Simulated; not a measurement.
# SiH+ (triplet): PBE, BLYP, r2SCAN, B97M-V, PBE0, B3LYP, wB97M-V, B2PLYP over vertical gaps between states, def2-QZVPP

Aim: run SiH+ (triplet) with these functionals over vertical gaps between states, and hold them against the top wave-function level at the same points.

Program: an electronic-structure code, Gaussian basis. Level of theory: def2-QZVPP, all electrons in the functionals, frozen cores in the correlation of double hybrids and RPA. These are calculated values, not measurements.

To be run: PBE, BLYP, r2SCAN, B97M-V, PBE0, B3LYP, wB97M-V, B2PLYP, at charge 1, triplet; charge 1, singlet; charge 1, quintet.

2 further runs of the same task are left out: 2 set aside as unsound or not needed.

### 1 The system

The geometry is a PBE0/def2-TZVP stationary point (not a proven minimum).

2 atoms, charge 1, spin multiplicity 3.

Atoms are counted from 1 here; the program's logs count them from 0.

Bond lengths: Si1–H2 1.547 Å.

No dispersion term is added; B97M-V, wB97M-V hold VV10 nonlocal correlation. B3LYP takes the VWN-RPA correlation.

The geometry shown and the zero of energy belong to the point charge 1, triplet. The yardstick, UCCSD(T), and other wave-function levels (R restricted, U unrestricted, valence and pair active spaces) come from earlier runs.

### 2 PBE, charge 1, triplet

File in.yaml:

```yaml
crystal:
  periodic: [false, false, false]
  atoms:
    - {symbol: Si, position_ang: [0.000000, 0.000000, 0.000000]}
    - {symbol: H, position_ang: [0.000000, 0.000000, 1.547200]}
basis:
  gaussian: {orbitals: "def2-QZVPP.json"}
total_charge: 1
magnetization: {spin_polarized: true, initial_magnetization: 2}
hamiltonian: {xc: {name: PBE}}
output: {orbitals: {seedname: orbitals}}
```

Run with:

```bash
$ dft run in.yaml --threads 2 --pin off --events-out ev --progress --plain --max-ram 24576MiB --backend cuda --devices 0, --max-vram 18GiB
```

Log:

```text
Functional definition: PBE
  name "PBE"
  cite "Perdew, Burke & Ernzerhof, Phys. Rev. Lett. 77, 3865 (1996) doi:10.1103/PhysRevLett.77.3865"
  parent pbe
  parameter kappa = 0.804
  parameter beta = 0.06672455060314922
  exchange = pbe_x(kappa = kappa, mu = beta*pi^2/3)
  correlation = pbe_c(beta = beta)
419 factors; their error is unknown
mean field evaluation 1: about -7876.2094 eV, gradient 1.1e1 eV
mean field evaluation 2: about -7876.0063 eV, gradient 1.2e1 eV
mean field evaluation 4: about -7877.1121 eV, gradient 5.3e-1 eV
mean field evaluation 8: about -7877.1113 eV, gradient 1.6e-3 eV
mean field evaluation 16: about -7877.1114 eV, gradient 7.5e-2 eV
mean field -7877.11130634 eV, -289.4785012102 hartree, gradient 2.8e-5 eV, S^2 2.003860; 3 other end points of the search recorded, 0 dependent functions left out
reference -7877.11134782 eV, -289.4785027346 hartree; 8, 6 occupied and 92, 94 virtual orbitals, 419 factors
Total energy: -7877.11134782 eV, -289.4785027346 hartree
```

Run time: 6 s. Hardware: 1 × H100 (card shared with other runs) with 2 threads of AMD EPYC 7R13, shared host; peak host memory 0.76 GiB.

From the report: ⟨S²⟩ of the determinant 2.004 (pure triplet: 2.00).

### 3 PBE, charge 1, singlet

in.yaml, as its differences from that of step 2:

```diff
@@ -8,3 +8,3 @@
 total_charge: 1
-magnetization: {spin_polarized: true, initial_magnetization: 2}
+magnetization: {spin_polarized: true, initial_magnetization: 0}
 hamiltonian: {xc: {name: PBE}}
```

Launched as before.

Log:

```text
Functional definition: PBE
  name "PBE"
  cite "Perdew, Burke & Ernzerhof, Phys. Rev. Lett. 77, 3865 (1996) doi:10.1103/PhysRevLett.77.3865"
  parent pbe
  parameter kappa = 0.804
  parameter beta = 0.06672455060314922
  exchange = pbe_x(kappa = kappa, mu = beta*pi^2/3)
  correlation = pbe_c(beta = beta)
419 factors; their error is unknown
mean field evaluation 1: about -7878.2156 eV, gradient 1.1e1 eV
mean field evaluation 2: about -7878.6018 eV, gradient 7.5e0 eV
mean field evaluation 4: about -7879.1148 eV, gradient 3.5e-1 eV
mean field evaluation 8: about -7879.1128 eV, gradient 7.3e-4 eV
mean field evaluation 16: about -7879.1128 eV, gradient 3.9e-5 eV
mean field -7879.11280364 eV, -289.5520548791 hartree, gradient 3.9e-5 eV, S^2 0.000000; 1 other end points of the search recorded, 0 dependent functions left out
reference -7879.11283698 eV, -289.5520561047 hartree; 7, 7 occupied and 93, 93 virtual orbitals, 419 factors
Total energy: -7879.11283698 eV, -289.5520561047 hartree
```

Run time: 6 s. Hardware: 1 × H100 (card shared with other runs) with 2 threads of AMD EPYC 7R13, shared host; peak host memory 0.76 GiB.

From the report: ⟨S²⟩ of the determinant 0.000 (pure singlet: 0.00).

From charge 1, triplet: -193.1 kJ/mol.

### 4 PBE, charge 1, quintet

in.yaml, as its differences from that of step 3:

```diff
@@ -8,3 +8,3 @@
 total_charge: 1
-magnetization: {spin_polarized: true, initial_magnetization: 0}
+magnetization: {spin_polarized: true, initial_magnetization: 4}
 hamiltonian: {xc: {name: PBE}}
```

Same command.

Log:

```text
Functional definition: PBE
  name "PBE"
  cite "Perdew, Burke & Ernzerhof, Phys. Rev. Lett. 77, 3865 (1996) doi:10.1103/PhysRevLett.77.3865"
  parent pbe
  parameter kappa = 0.804
  parameter beta = 0.06672455060314922
  exchange = pbe_x(kappa = kappa, mu = beta*pi^2/3)
  correlation = pbe_c(beta = beta)
419 factors; their error is unknown
mean field evaluation 1: about -7870.4575 eV, gradient 6.3e0 eV
mean field evaluation 2: about -7870.6299 eV, gradient 4.3e0 eV
mean field evaluation 4: about -7870.6699 eV, gradient 2.7e-2 eV
mean field evaluation 8: about -7870.6680 eV, gradient 2.7e-4 eV
mean field -7870.66801480 eV, -289.2417146134 hartree, gradient 1.1e-5 eV, S^2 6.000014; 0 other end points of the search recorded, 0 dependent functions left out
reference -7870.66805894 eV, -289.2417162355 hartree; 9, 5 occupied and 91, 95 virtual orbitals, 419 factors
Total energy: -7870.66805894 eV, -289.2417162355 hartree
```

It took 7 s on 1 × H100 (card shared with other runs) with 2 threads of AMD EPYC 7R13, shared host; peak host memory 0.75 GiB.

From the report: ⟨S²⟩ of the determinant 6.000 (pure quintet: 6.00).

From charge 1, triplet: +621.7 kJ/mol.

### 5 BLYP, charge 1, triplet

in.yaml, as its differences from that of step 4:

```diff
@@ -8,4 +8,3 @@
 total_charge: 1
-magnetization: {spin_polarized: true, initial_magnetization: 4}
-hamiltonian: {xc: {name: PBE}}
-output: {orbitals: {seedname: orbitals}}
+magnetization: {spin_polarized: true, initial_magnetization: 2}
+hamiltonian: {xc: {name: BLYP}}
```

Same command.

Log:

```text
Functional definition: BLYP
  name "BLYP"
  cite "Becke, Phys. Rev. A 38, 3098 (1988) doi:10.1103/PhysRevA.38.3098"
  cite "Lee, Yang & Parr, Phys. Rev. B 37, 785 (1988) doi:10.1103/PhysRevB.37.785"
  parameter beta = 0.0042
  parameter a = 0.04918
  parameter b = 0.132
  parameter c = 0.2533
  parameter d = 0.349
  exchange = b88_x(beta = beta)
  correlation = lyp_c(a = a, b = b, c = c, d = d)
419 factors; their error is unknown
mean field evaluation 1: about -7880.4337 eV, gradient 1.2e1 eV
mean field evaluation 2: about -7880.2099 eV, gradient 1.3e1 eV
mean field evaluation 4: about -7881.4181 eV, gradient 5.7e-1 eV
mean field evaluation 8: about -7881.4173 eV, gradient 1.7e-3 eV
mean field evaluation 16: about -7881.4173 eV, gradient 6.4e-2 eV
mean field -7881.41730638 eV, -289.6367437929 hartree, gradient 3.7e-6 eV, S^2 2.003858; 3 other end points of the search recorded, 0 dependent functions left out
reference -7881.41755291 eV, -289.6367528527 hartree; 8, 6 occupied and 92, 94 virtual orbitals, 419 factors
Total energy: -7881.41755291 eV, -289.6367528527 hartree
```

It took 2 s on 1 × H100 (card shared with other runs) with 2 threads of AMD EPYC 7R13, shared host; peak host memory 0.76 GiB.

From the report: ⟨S²⟩ of the determinant 2.004 (pure triplet: 2.00).

### 6 BLYP, charge 1, singlet

in.yaml, as its differences from that of step 5:

```diff
@@ -8,3 +8,3 @@
 total_charge: 1
-magnetization: {spin_polarized: true, initial_magnetization: 2}
+magnetization: {spin_polarized: true, initial_magnetization: 0}
 hamiltonian: {xc: {name: BLYP}}
```

Launched as before.

Log:

```text
Functional definition: BLYP
  name "BLYP"
  cite "Becke, Phys. Rev. A 38, 3098 (1988) doi:10.1103/PhysRevA.38.3098"
  cite "Lee, Yang & Parr, Phys. Rev. B 37, 785 (1988) doi:10.1103/PhysRevB.37.785"
  parameter beta = 0.0042
  parameter a = 0.04918
  parameter b = 0.132
  parameter c = 0.2533
  parameter d = 0.349
  exchange = b88_x(beta = beta)
  correlation = lyp_c(a = a, b = b, c = c, d = d)
419 factors; their error is unknown
mean field evaluation 1: about -7882.5739 eV, gradient 1.2e1 eV
mean field evaluation 2: about -7883.0209 eV, gradient 8.1e0 eV
mean field evaluation 4: about -7883.6071 eV, gradient 3.9e-1 eV
mean field evaluation 8: about -7883.6052 eV, gradient 6.5e-4 eV
mean field -7883.60520958 eV, -289.7171477527 hartree, gradient 2.3e-5 eV, S^2 0.000000; 1 other end points of the search recorded, 0 dependent functions left out
reference -7883.60544927 eV, -289.7171565611 hartree; 7, 7 occupied and 93, 93 virtual orbitals, 419 factors
Total energy: -7883.60544927 eV, -289.7171565611 hartree
```

It took 4.8 s on 1 × H100 (card shared with other runs) with 2 threads of AMD EPYC 7R13, shared host; peak host memory 0.75 GiB.

From the report: ⟨S²⟩ of the determinant 0.000 (pure singlet: 0.00).

From charge 1, triplet: -211.1 kJ/mol.

### 7 BLYP, charge 1, quintet

in.yaml, as its differences from that of step 6:

```diff
@@ -8,3 +8,3 @@
 total_charge: 1
-magnetization: {spin_polarized: true, initial_magnetization: 0}
+magnetization: {spin_polarized: true, initial_magnetization: 4}
 hamiltonian: {xc: {name: BLYP}}
```

Launched as before.

Log:

```text
Functional definition: BLYP
  name "BLYP"
  cite "Becke, Phys. Rev. A 38, 3098 (1988) doi:10.1103/PhysRevA.38.3098"
  cite "Lee, Yang & Parr, Phys. Rev. B 37, 785 (1988) doi:10.1103/PhysRevB.37.785"
  parameter beta = 0.0042
  parameter a = 0.04918
  parameter b = 0.132
  parameter c = 0.2533
  parameter d = 0.349
  exchange = b88_x(beta = beta)
  correlation = lyp_c(a = a, b = b, c = c, d = d)
419 factors; their error is unknown
mean field evaluation 1: about -7874.2371 eV, gradient 6.9e0 eV
mean field evaluation 2: about -7874.4364 eV, gradient 5.0e0 eV
mean field evaluation 4: about -7874.4886 eV, gradient 3.9e-2 eV
mean field evaluation 8: about -7874.4867 eV, gradient 2.9e-4 eV
mean field -7874.48667177 eV, -289.3820476688 hartree, gradient 1.5e-5 eV, S^2 6.000013; 0 other end points of the search recorded, 0 dependent functions left out
reference -7874.48697141 eV, -289.3820586803 hartree; 9, 5 occupied and 91, 95 virtual orbitals, 419 factors
Total energy: -7874.48697141 eV, -289.3820586803 hartree
```

It took 9 s on 1 × H100 (card shared with other runs) with 2 threads of AMD EPYC 7R13, shared host; peak host memory 0.76 GiB.

From the report: ⟨S²⟩ of the determinant 6.000 (pure quintet: 6.00).

From charge 1, triplet: +668.7 kJ/mol.

### 8 r2SCAN, charge 1, triplet

in.yaml, as its differences from that of step 7:

```diff
@@ -8,3 +8,3 @@
 total_charge: 1
-magnetization: {spin_polarized: true, initial_magnetization: 4}
-hamiltonian: {xc: {name: BLYP}}
+magnetization: {spin_polarized: true, initial_magnetization: 2}
+hamiltonian: {xc: {name: r2SCAN}}
```

Same command.

Log:

```text
Functional definition: r2SCAN
  name "r2SCAN"
  cite "Furness, Kaplan, Ning, Perdew & Sun, J. Phys. Chem. Lett. 11, 8208 (2020) doi:10.1021/acs.jpclett.0c02405"
  cite "Furness, Kaplan, Ning, Perdew & Sun, J. Phys. Chem. Lett. 11, 9248 (2020) doi:10.1021/acs.jpclett.0c03077"
  parent r2scan
  parameter k0 = 0.174
  parameter k1 = 0.065
  parameter a1 = 4.9479
  exchange = r2scan_x(k0 = k0, k1 = k1, a1 = a1)
  correlation = r2scan_c
419 factors; their error is unknown
mean field evaluation 1: about -7879.6714 eV, gradient 1.1e1 eV
mean field evaluation 2: about -7879.8311 eV, gradient 9.3e0 eV
mean field evaluation 4: about -7880.4133 eV, gradient 4.8e-1 eV
mean field evaluation 8: about -7880.4123 eV, gradient 3.5e-3 eV
mean field evaluation 16: about -7880.4104 eV, gradient 1.4e-1 eV
mean field -7880.41234076 eV, -289.5998119875 hartree, gradient 7.2e-5 eV, S^2 2.008624; 2 other end points of the search recorded, 0 dependent functions left out
reference -7880.41235600 eV, -289.5998125476 hartree; 8, 6 occupied and 92, 94 virtual orbitals, 419 factors
Total energy: -7880.41235600 eV, -289.5998125476 hartree
```

Run time: 2.3 s. Hardware: 1 × H100 (card shared with other runs) with 2 threads of AMD EPYC 7R13, shared host; peak host memory 0.77 GiB.

From the report: ⟨S²⟩ of the determinant 2.009 (pure triplet: 2.00).

### 9 r2SCAN, charge 1, singlet

in.yaml, as its differences from that of step 8:

```diff
@@ -8,3 +8,3 @@
 total_charge: 1
-magnetization: {spin_polarized: true, initial_magnetization: 2}
+magnetization: {spin_polarized: true, initial_magnetization: 0}
 hamiltonian: {xc: {name: r2SCAN}}
```

Same command.

Log:

```text
Functional definition: r2SCAN
  name "r2SCAN"
  cite "Furness, Kaplan, Ning, Perdew & Sun, J. Phys. Chem. Lett. 11, 8208 (2020) doi:10.1021/acs.jpclett.0c02405"
  cite "Furness, Kaplan, Ning, Perdew & Sun, J. Phys. Chem. Lett. 11, 9248 (2020) doi:10.1021/acs.jpclett.0c03077"
  parent r2scan
  parameter k0 = 0.174
  parameter k1 = 0.065
  parameter a1 = 4.9479
  exchange = r2scan_x(k0 = k0, k1 = k1, a1 = a1)
  correlation = r2scan_c
419 factors; their error is unknown
mean field evaluation 1: about -7881.5785 eV, gradient 9.2e0 eV
mean field evaluation 2: about -7881.9325 eV, gradient 5.5e0 eV
mean field evaluation 4: about -7882.1792 eV, gradient 2.4e-1 eV
mean field evaluation 8: about -7882.1766 eV, gradient 3.8e-4 eV
mean field evaluation 16: about -7882.0152 eV, gradient 1.3e0 eV
mean field -7882.17657861 eV, -289.6646465326 hartree, gradient 1.6e-5 eV, S^2 0.000000; 1 other end points of the search recorded, 0 dependent functions left out
reference -7882.17659090 eV, -289.6646469844 hartree; 7, 7 occupied and 93, 93 virtual orbitals, 419 factors
Total energy: -7882.17659090 eV, -289.6646469844 hartree
```

It took 6 s on 1 × H100 (card shared with other runs) with 2 threads of AMD EPYC 7R13, shared host; peak host memory 0.77 GiB.

From the report: ⟨S²⟩ of the determinant 0.000 (pure singlet: 0.00).

From charge 1, triplet: -170.2 kJ/mol.

### 10 r2SCAN, charge 1, quintet

in.yaml, as its differences from that of step 9:

```diff
@@ -8,3 +8,3 @@
 total_charge: 1
-magnetization: {spin_polarized: true, initial_magnetization: 0}
+magnetization: {spin_polarized: true, initial_magnetization: 4}
 hamiltonian: {xc: {name: r2SCAN}}
```

The command is unchanged.

Log:

```text
Functional definition: r2SCAN
  name "r2SCAN"
  cite "Furness, Kaplan, Ning, Perdew & Sun, J. Phys. Chem. Lett. 11, 8208 (2020) doi:10.1021/acs.jpclett.0c02405"
  cite "Furness, Kaplan, Ning, Perdew & Sun, J. Phys. Chem. Lett. 11, 9248 (2020) doi:10.1021/acs.jpclett.0c03077"
  parent r2scan
  parameter k0 = 0.174
  parameter k1 = 0.065
  parameter a1 = 4.9479
  exchange = r2scan_x(k0 = k0, k1 = k1, a1 = a1)
  correlation = r2scan_c
419 factors; their error is unknown
mean field evaluation 1: about -7874.2637 eV, gradient 6.4e0 eV
mean field evaluation 2: about -7874.4106 eV, gradient 3.7e0 eV
mean field evaluation 4: about -7874.4304 eV, gradient 4.4e-2 eV
mean field evaluation 8: about -7874.4285 eV, gradient 6.7e-4 eV
mean field -7874.42853315 eV, -289.3799111140 hartree, gradient 9.3e-6 eV, S^2 6.000083; 0 other end points of the search recorded, 0 dependent functions left out
reference -7874.42854891 eV, -289.3799116931 hartree; 9, 5 occupied and 91, 95 virtual orbitals, 419 factors
Total energy: -7874.42854891 eV, -289.3799116931 hartree
```

Wall time 7 s (1 × H100 (card shared with other runs) with 2 threads of AMD EPYC 7R13, shared host); peak host memory 0.77 GiB.

From the report: ⟨S²⟩ of the determinant 6.000 (pure quintet: 6.00).

From charge 1, triplet: +577.3 kJ/mol.

### 11 B97M-V, charge 1, triplet

in.yaml, as its differences from that of step 10:

```diff
@@ -8,3 +8,3 @@
 total_charge: 1
-magnetization: {spin_polarized: true, initial_magnetization: 4}
-hamiltonian: {xc: {name: r2SCAN}}
+magnetization: {spin_polarized: true, initial_magnetization: 2}
+hamiltonian: {xc: {name: B97M-V}}
```

Launched as before.

Log, shortened:

```text
Functional definition: B97M-V
  name "B97M-V"
  cite "Mardirossian & Head-Gordon, J. Chem. Phys. 142, 074111 (2015) doi:10.1063/1.4907719"
  cite "Becke, J. Chem. Phys. 107, 8554 (1997) doi:10.1063/1.475007"
  cite "Vydrov & Van Voorhis, J. Chem. Phys. 133, 244103 (2010) doi:10.1063/1.3521275"
  # Of w^i u^j: cxij and so on, Table III.
[...]
  gx(w, u) = cx00 + cx01*u + cx02*u^2 + (cx10 + cx11*u)*w
  gss(w, u) = css00 + css02*u^2 + css10*w + (css32*w^3 + css42*w^4)*u^2
  gos(w, u) = cos00 + cos01*u + cos03*u^3 + cos10*w + cos32*w^3*u^2
[...]
      + integral(e_c_pw_mod_opposite_spin*gos(b97_w_opposite, b97_u_opposite)) + vv10(b, c)
419 factors; their error is unknown
[...]
mean field -7879.00474233 eV, -289.5480836995 hartree, gradient 3.2e-5 eV, S^2 2.003219; 2 other end points of the search recorded, 0 dependent functions left out
reference -7879.00480099 eV, -289.5480858552 hartree; 8, 6 occupied and 92, 94 virtual orbitals, 419 factors
Total energy: -7879.00480099 eV, -289.5480858552 hartree
```

It took 7 s on 1 × H100 (card shared with other runs) with 2 threads of AMD EPYC 7R13, shared host; peak host memory 0.79 GiB.

From the report: ⟨S²⟩ of the determinant 2.003 (pure triplet: 2.00).

### 12 B97M-V, charge 1, singlet

in.yaml, as its differences from that of step 11:

```diff
@@ -8,3 +8,3 @@
 total_charge: 1
-magnetization: {spin_polarized: true, initial_magnetization: 2}
+magnetization: {spin_polarized: true, initial_magnetization: 0}
 hamiltonian: {xc: {name: B97M-V}}
```

Launched as before.

Log, shortened:

```text
Functional definition: B97M-V
  name "B97M-V"
  cite "Mardirossian & Head-Gordon, J. Chem. Phys. 142, 074111 (2015) doi:10.1063/1.4907719"
  cite "Becke, J. Chem. Phys. 107, 8554 (1997) doi:10.1063/1.475007"
  cite "Vydrov & Van Voorhis, J. Chem. Phys. 133, 244103 (2010) doi:10.1063/1.3521275"
  # Of w^i u^j: cxij and so on, Table III.
[...]
  gx(w, u) = cx00 + cx01*u + cx02*u^2 + (cx10 + cx11*u)*w
  gss(w, u) = css00 + css02*u^2 + css10*w + (css32*w^3 + css42*w^4)*u^2
  gos(w, u) = cos00 + cos01*u + cos03*u^3 + cos10*w + cos32*w^3*u^2
[...]
      + integral(e_c_pw_mod_opposite_spin*gos(b97_w_opposite, b97_u_opposite)) + vv10(b, c)
419 factors; their error is unknown
[...]
mean field -7881.20257507 eV, -289.6288525629 hartree, gradient 2.9e-5 eV, S^2 0.000000; 1 other end points of the search recorded, 0 dependent functions left out
reference -7881.20262301 eV, -289.6288543245 hartree; 7, 7 occupied and 93, 93 virtual orbitals, 419 factors
Total energy: -7881.20262301 eV, -289.6288543245 hartree
```

Wall time 6 s (1 × H100 (card shared with other runs) with 2 threads of AMD EPYC 7R13, shared host); peak host memory 0.79 GiB.

From the report: ⟨S²⟩ of the determinant 0.000 (pure singlet: 0.00).

From charge 1, triplet: -212.1 kJ/mol.

### 13 B97M-V, charge 1, quintet

in.yaml, as its differences from that of step 12:

```diff
@@ -8,3 +8,3 @@
 total_charge: 1
-magnetization: {spin_polarized: true, initial_magnetization: 0}
+magnetization: {spin_polarized: true, initial_magnetization: 4}
 hamiltonian: {xc: {name: B97M-V}}
```

Same command.

Log, shortened:

```text
Functional definition: B97M-V
  name "B97M-V"
  cite "Mardirossian & Head-Gordon, J. Chem. Phys. 142, 074111 (2015) doi:10.1063/1.4907719"
  cite "Becke, J. Chem. Phys. 107, 8554 (1997) doi:10.1063/1.475007"
  cite "Vydrov & Van Voorhis, J. Chem. Phys. 133, 244103 (2010) doi:10.1063/1.3521275"
  # Of w^i u^j: cxij and so on, Table III.
[...]
  gx(w, u) = cx00 + cx01*u + cx02*u^2 + (cx10 + cx11*u)*w
  gss(w, u) = css00 + css02*u^2 + css10*w + (css32*w^3 + css42*w^4)*u^2
  gos(w, u) = cos00 + cos01*u + cos03*u^3 + cos10*w + cos32*w^3*u^2
[...]
      + integral(e_c_pw_mod_opposite_spin*gos(b97_w_opposite, b97_u_opposite)) + vv10(b, c)
419 factors; their error is unknown
[...]
mean field -7872.35104522 eV, -289.3035648405 hartree, gradient 2.8e-5 eV, S^2 6.000080; 0 other end points of the search recorded, 0 dependent functions left out
reference -7872.35110627 eV, -289.3035670843 hartree; 9, 5 occupied and 91, 95 virtual orbitals, 419 factors
Total energy: -7872.35110627 eV, -289.3035670843 hartree
```

It took 6.5 s on 1 × H100 (card shared with other runs) with 2 threads of AMD EPYC 7R13, shared host; peak host memory 0.78 GiB.

From the report: ⟨S²⟩ of the determinant 6.000 (pure quintet: 6.00).

From charge 1, triplet: +642.0 kJ/mol.

### 14 PBE0, charge 1, triplet

in.yaml, as its differences from that of step 13:

```diff
@@ -8,3 +8,4 @@
 total_charge: 1
-magnetization: {spin_polarized: true, initial_magnetization: 4}
-hamiltonian: {xc: {name: B97M-V}}
+magnetization: {spin_polarized: true, initial_magnetization: 2}
+hamiltonian: {xc: {name: PBE0}}
+output: {orbitals: {seedname: orbitals}}
```

The command is unchanged.

Log:

```text
Functional definition: PBE0
  name "PBE0"
  cite "Adamo & Barone, J. Chem. Phys. 110, 6158 (1999) doi:10.1063/1.478522"
  cite "Perdew, Burke & Ernzerhof, Phys. Rev. Lett. 77, 3865 (1996) doi:10.1103/PhysRevLett.77.3865"
  parent pbe
  parameter a = 0.25
  parameter kappa = 0.804
  parameter beta = 0.06672455060314922
  exchange = (1 - a)*pbe_x(kappa = kappa, mu = beta*pi^2/3) + a*exact_x
  correlation = pbe_c(beta = beta)
439 factors; their error is unknown
mean field evaluation 1: about -7877.2653 eV, gradient 9.3e0 eV
mean field evaluation 2: about -7877.5987 eV, gradient 6.3e0 eV
mean field evaluation 4: about -7877.8105 eV, gradient 3.3e-1 eV
mean field evaluation 8: about -7877.8164 eV, gradient 2.3e-3 eV
mean field evaluation 16: about -7877.8164 eV, gradient 3.2e-5 eV
mean field -7877.81639373 eV, -289.5044126939 hartree, gradient 3.2e-5 eV, S^2 2.006533; 0 other end points of the search recorded, 0 dependent functions left out
reference -7877.81642453 eV, -289.5044138257 hartree; 8, 6 occupied and 92, 94 virtual orbitals, 439 factors
Total energy: -7877.81642453 eV, -289.5044138257 hartree
```

Run time: 4.7 s. Hardware: 1 × H100 (card shared with other runs) with 2 threads of AMD EPYC 7R13, shared host; peak host memory 0.77 GiB.

From the report: ⟨S²⟩ of the determinant 2.007 (pure triplet: 2.00).

(Part 1 of 2 ends here.)
